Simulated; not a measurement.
**NH₃O (triplet): one geometry, many settings at distance O1–H3 along a hydrogen transfer = 1.148 Å**

What do other methods and options give for NH₃O (triplet) at this geometry, and how long do they take?

Computed with an electronic-structure code, Gaussian basis. Level: the settings change from run to run.

5 further runs of the same task are left out: 5 that didn't finish.

## (1) The system

The geometry derives from fragments relaxed apart (PBE0/def2-TZVP) and kept rigid, so it is no stationary point. A hydrogen atom is moved between rigid fragments.

5 atoms, charge 0, spin multiplicity 3.

Atoms are counted from 1 here; the program's logs count them from 0.

Bond lengths: O1–H2 0.960 Å, O1–H3 1.148 Å, H3–N4 1.116 Å, N4–H5 1.040 Å. Angles: H2–O1–H3 105.1°, O1–H3–N4 180.0°, H3–N4–H5 105.0°.

## (2) MP2 on UHF/cc-pVDZ

File in.yaml:

```yaml
crystal:
  periodic: [false, false, false]
  atoms:
    - {symbol: O, position_ang: [-1.064798, 0.002370, 0.000000]}
    - {symbol: H, position_ang: [-1.314107, 0.928945, 0.000000]}
    - {symbol: H, position_ang: [0.083202, 0.002370, 0.000000]}
    - {symbol: N, position_ang: [1.199202, 0.002370, 0.000000]}
    - {symbol: H, position_ang: [1.468284, -1.001857, 0.000000]}
basis:
  gaussian: {orbitals: cc-pVDZ}
magnetization: {spin_polarized: true, initial_magnetization: 2}
correlation: {method: mp2, electrons: all}
scf: {lower_state_search: light}
```

Started as:

```console
$ dft run in.yaml --threads 1 --pin off --events-out ev --progress --plain --max-ram 2393MiB
```

Output:

```text
Functional definition: HF
  name "HF"
  cite "Fock, Z. Phys. 61, 126 (1930) doi:10.1007/BF01340294"
  parent pbe
  exchange = exact_x
  correlation = 0
397 factors; integrals over basis functions are off by at most 1.4e-3 eV
mean field evaluation 1: about -3560.3504 eV, gradient 2.2e1 eV
mean field evaluation 2: about -3560.3815 eV, gradient 2.2e1 eV
mean field evaluation 4: about -3562.4637 eV, gradient 2.8e0 eV
mean field evaluation 8: about -3562.5915 eV, gradient 5.3e-1 eV
mean field evaluation 16: about -3562.6177 eV, gradient 2.3e-6 eV
mean field evaluation 32: about -3560.0778 eV, gradient 1.5e-5 eV
mean field evaluation 64: about -3560.0757 eV, gradient 2.2e-1 eV
mean field -3562.61768888 eV, -130.9237852373 hartree, gradient 5.3e-6 eV, S^2 2.045078; 7 other end points of the search recorded, 0 dependent functions left out
reference -3562.61768888 eV, -130.9237852373 hartree; 10, 8 occupied and 33, 35 virtual orbitals, 397 factors
second order -8.95406317 eV of doubles, -0.00000000 eV of singles
Total energy: -3571.57175205 eV, -131.2528409894 hartree
```

It took 0.69 s on 1 thread of Arm Neoverse V1, shared host.

From the report: ⟨S²⟩ of the determinant 2.045 (pure triplet: 2.00).

## (3) CCSD on ROHF/6-31G

in.yaml: that of step 2 with these lines changed.

```diff
@@ -9,5 +9,4 @@
 basis:
-  gaussian: {orbitals: cc-pVDZ}
-magnetization: {spin_polarized: true, initial_magnetization: 2}
-correlation: {method: mp2, electrons: all}
-scf: {lower_state_search: light}
+  gaussian: {orbitals: 6-31G}
+magnetization: {spin_polarized: false, initial_magnetization: 2}
+correlation: {method: ccsd, electrons: all, diis_vectors: 1}
```

The command is unchanged.

Output (excerpt; [...] marks lines left out):

```text
Functional definition: HF
  name "HF"
  cite "Fock, Z. Phys. 61, 126 (1930) doi:10.1007/BF01340294"
  parent pbe
[...]
303 factors; integrals over basis functions are off by at most 3.1e-4 eV
[...]
mean field -3560.45712713 eV, -130.8443860576 hartree, gradient 2.7e-6 eV, S^2 2.000000; 10 other end points of the search recorded, 0 dependent functions left out
[...]
determinant -3560.45712713 eV, -130.8443860576 hartree, with singles and doubles -3566.89043580 eV, -131.0808057904 hartree
determinant -3559.39587579 eV, -130.8053857901 hartree, with singles and doubles -3564.91103949 eV, -131.0080643179 hartree
determinant -3558.08645371 eV, -130.7572654160 hartree, with singles and doubles -3564.17033987 eV, -130.9808441089 hartree
determinant -3557.34436831 eV, -130.7299942807 hartree, with singles and doubles -3563.97794855 eV, -130.9737738581 hartree
reference -3560.45712713 eV, -130.8443860576 hartree; 10, 8 occupied and 14, 16 virtual orbitals, 303 factors
second order -5.76329831 eV of doubles, -0.18477320 eV of singles
cycle   1  -6.43368057 eV  change   -3.7e-4 eV  update   3.2e-3
[...]
cycle  15  -6.43591932 eV  change   -2.2e-6 eV  update   1.3e-5
Total energy: -3566.89304645 eV, -131.0809017301 hartree
```

Run time: 1.2 s. Hardware: 1 thread of Arm Neoverse V1, shared host.

From the report: correlation -6.4359 eV; T1 0.032; largest double amplitude 0.05.

## (4) CCSDT(Q)/STO-3G

in.yaml: that of step 3 with these lines changed.

```diff
@@ -9,4 +9,6 @@
 basis:
-  gaussian: {orbitals: 6-31G}
+  gaussian: {orbitals: STO-3G}
 magnetization: {spin_polarized: false, initial_magnetization: 2}
-correlation: {method: ccsd, electrons: all, diis_vectors: 1}
+hamiltonian: {xc: {name: PBE}}
+correlation: {method: ccsdt_q, electrons: outside_noble_gas}
+scf: {lower_state_search: light}
```

Same command.

Output (excerpt; [...] marks lines left out):

```text
Functional definition: PBE
  name "PBE"
  cite "Perdew, Burke & Ernzerhof, Phys. Rev. Lett. 77, 3865 (1996) doi:10.1103/PhysRevLett.77.3865"
  parent pbe
[...]
200 factors; integrals over basis functions are off by at most 4.5e-8 eV
[...]
mean field -3528.01356255 eV, -129.6521070501 hartree, gradient 5.6e-7 eV, S^2 2.000000; 6 other end points of the search recorded, 0 dependent functions left out
[...]
2 core orbitals not correlated: weight in the atoms' cores, before any rotation towards them, 1.000 or more for the frozen orbitals, at most 0.000 for the correlated occupied ones
reference -3513.33806489 eV, -129.1127924585 hartree; 8, 6 occupied and 3, 5 virtual orbitals, 200 factors
second order -2.43575183 eV of doubles, -0.81543056 eV of singles
cycle   1  -3.22992770 eV  change   -4.1e-1 eV  update   7.4e-2
[...]
cycle  20  -3.79975157 eV  change   -4.1e-7 eV  update   3.0e-7
perturbative correction -0.00212732 eV, -0.0000781775 hartree
WARN: these amplitudes may be one of several solutions (largest doubles amplitude 0.09, level shift 4.02 eV)
Total energy: -3517.13994377 eV, -129.2525089306 hartree
```

It took 3.2 s on 1 thread of Arm Neoverse V1, shared host.

From the report: correlation -3.8019 eV; T1 0.054; largest double amplitude 0.09. The orbitals are Kohn-Sham ones, so correlation energy and T1 don't compare with those on Hartree-Fock orbitals. The report flags that the cluster equations may have other roots.

## (5) BCCD on UHF/def2-SVP

in.yaml: that of step 4 with these lines changed.

```diff
@@ -9,6 +9,5 @@
 basis:
-  gaussian: {orbitals: STO-3G}
-magnetization: {spin_polarized: false, initial_magnetization: 2}
-hamiltonian: {xc: {name: PBE}}
-correlation: {method: ccsdt_q, electrons: outside_noble_gas}
-scf: {lower_state_search: light}
+  gaussian: {orbitals: def2-SVP, point_charges: [{charge: -0.50, position_ang: [4.198, 0.796, 0.774]}]}
+magnetization: {spin_polarized: true, initial_magnetization: 2}
+correlation: {method: bccd, electrons: outside_noble_gas}
+scf: {lower_state_search: full}
```

The command is unchanged.

Output (excerpt; [...] marks lines left out):

```text
Functional definition: HF
  name "HF"
  cite "Fock, Z. Phys. 61, 126 (1930) doi:10.1007/BF01340294"
  parent pbe
[...]
429 factors; integrals over basis functions are off by at most 1.6e-3 eV
[...]
mean field -3559.40886207 eV, -130.8058630271 hartree, gradient 2.0e-6 eV, S^2 2.038595; 13 other end points of the search recorded, 0 dependent functions left out
determinant -3559.40886207 eV, -130.8058630271 hartree, with singles and doubles -3569.04542557 eV, -131.1600002039 hartree
determinant -3557.61330195 eV, -130.7398774098 hartree, with singles and doubles -3566.67963755 eV, -131.0730590977 hartree
determinant -3556.60506920 eV, -130.7028255397 hartree, with singles and doubles -3566.10704467 eV, -131.0520166975 hartree
2 core orbitals not correlated: weight in the atoms' cores, before any rotation towards them, 1.000 or more for the frozen orbitals, at most 0.000 for the correlated occupied ones
reference -3559.40886207 eV, -130.8058630271 hartree; 8, 6 occupied and 33, 35 virtual orbitals, 429 factors
second order -8.88339585 eV of doubles, -0.00000000 eV of singles
cycle   1  -9.61617200 eV  change    2.0e-2 eV  update   6.3e-3
[...]
cycle  11  -9.61773456 eV  change   -1.0e-5 eV  update   1.0e-5
Total energy: -3569.02659663 eV, -131.1593082531 hartree
```

Wall time 3.6 s (1 thread of Arm Neoverse V1, shared host).

From the report: ⟨S²⟩ of the determinant 2.039 (pure triplet: 2.00); correlation -9.6177 eV; largest double amplitude 0.04.

## (6) The runs in one table

 † marks a result that the program doubts.

```csv
level,correlated,functions,energy (eV),time
MP2 on UHF/cc-pVDZ,all,43,-3571.5718,0.69 s
CCSD on ROHF/6-31G,all,24,-3566.8930,1.2 s
CCSDT(Q)/STO-3G (on PBE orbitals) †,outside noble gas,13,-3517.1399,3.2 s
BCCD on UHF/def2-SVP (beside a point charge),outside noble gas,43,-3569.0266,3.6 s
```

## (7) Summary of results

| quantity | value |
| --- | --- |
| runs | 4 |
| quickest | MP2 on UHF/cc-pVDZ, 0.69 s |
| slowest | BCCD on UHF/def2-SVP (beside a point charge), 3.6 s |

Total energies in different bases, with other cores or another treatment of relativity can't be set against each other. BCCD on UHF/def2-SVP (beside a point charge) took 5 times as long as MP2 on UHF/cc-pVDZ; the jobs differ in more than the method.
